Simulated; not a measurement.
For rock-salt NaBr, PBE (plane waves, PAW) gives:

| Item | Value |
|---|---|
| equilibrium lattice constant a | 6.036 Å |
| bulk modulus | 19.4 GPa |
| cohesive energy | 2.81 eV/atom |
| band gap at the measured cell | 4.16 eV |

Q: What does HSE06 (PAW) give for the same quantities?

A: 
- lattice constant a: 5.992 Å (drops by 0.7 %)
- bulk modulus: 20.4 GPa (rises by 5.2 %)
- cohesive energy: 2.84 eV/atom (rises by 0.03 eV/atom)
- band gap at the measured cell: 5.37 eV (goes up by 1.21 eV)

For comparison: lattice constant a 5.926 Å (measured, low temperature, zero-point motion not removed; as tabulated in Doll and Stoll (1998), arXiv:cond-mat/9801031); bulk modulus 22.6 GPa (measured, 4 K, zero-point motion not removed; as tabulated in Doll and Stoll (1998), arXiv:cond-mat/9801031); band gap 7.1 eV (measured, temperature not stated, no zero-point or thermal correction; as tabulated in Aguado et al. (1998), arXiv:cond-mat/9809176).

Changes are worked out from the printed values.

Unless a cell is named, each level is at its own relaxed cell (PBE 27.49, HSE06 26.89 Å³/atom). The measured cell used for the gaps has 26.64 Å³/atom, and is larger than the low-temperature cell with a = 5.926 Å.

Spin–orbit coupling is included only where a level's name says +SOC; with heavier elements it mostly lowers gaps and can invert bands. Density-functional gaps are differences of (generalised) Kohn–Sham levels.

The program's density-functional and Hartree–Fock values are scalar-relativistic unless marked +SOC, with PAW data made under PBE.
